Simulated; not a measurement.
In plane-wave PAW r²SCAN+D4, SnS in the orthorhombic phase (Pnma; Sn on 4c, S on 4c) relaxes to a = 11.411 Å, b = 3.960 Å, c = 4.527 Å. Sn has 3 nearest neighbours from 2.63 Å (trigonal pyramidal); S has 3 nearest neighbours from 2.63 Å (trigonal pyramidal). Its formation energy from the elements is -50 kJ/mol of atoms, with no fitted shifts.

The Kohn–Sham gap is 1.19 eV (indirect). HSE06 on the same cell gives 1.39 eV. Gap from r²SCAN+D4 with spin–orbit coupling: 1.18 eV. The electron mass is 0.21, 0.24, 0.52 mₑ (principal values). The hole mass is 0.30, 0.50, 3.9 mₑ (principal values).

The elastic constants imply a Debye temperature near 210 K. Without the LO–TO term the highest mode at Γ lies at 295 cm⁻¹. Bader charges are Sn +1.02, S -1.02 e.

Measured, for comparison: gap (eV) 1.08 [compiled measured gap; temperature not stated; as given in Manish Kothakonda, Aaron D. Kaplan, Eric B. Isaacs et al., ACS Materials Au (2022), arXiv:2208.02841] against 1.19 (1.18 with spin–orbit coupling); HSE06 1.39. The calculation is for a static lattice.

The r²SCAN+D4 relaxation kept the symmetry of its start. The references are the lowest solids computed at this level, not always the standard phases. Spin–orbit coupling is left out wherever it is not named.

Potentials: the earlier of the program's two PAW sets. The files were generated under PBE; for other functionals the program regenerates the frozen cores, and for LDA and PBEsol the local potential too.
